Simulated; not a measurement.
MgS (rock salt, Fm-3m), DFT-PBEsol with PAW potentials, all energies at zero smearing, with the estimated change up to a 700 eV cutoff added, with one set of potentials and settings (totals compare only within such a set). Cell of 2 atoms (1 S, 1 Mg): -2799.918 eV.

| element | reference phase | E (eV/atom) |
|---|---|---|
| S | Fddd, 32 atoms in the cell | -884.8920 |
| Mg | P6_3/mmc, 2 atoms in the cell | -1912.0511 |

Formation energy per atom, worked out: (-2799.918 − 1×(-884.8920) − 1×(-1912.0511))/2 = -1.488 eV/atom (-144 kJ per mol of atoms), at 0 K, without zero-point energy or fitted corrections.

Measured, for comparison: ΔH_f (eV/atom) -1.79 [room temperature; 298 K; as given in Yubo Zhang, Daniil A. Kitchaev, Julia Yang et al., npj Computational Materials (2018), doi:10.1038/s41524-018-0065-z] against -1.49. The calculation is for a static lattice.

Symmetry was held in the PBEsol relaxation. The references are the lowest solids computed at this level, not always the standard phases.

Potentials: the later of the program's two PAW sets.
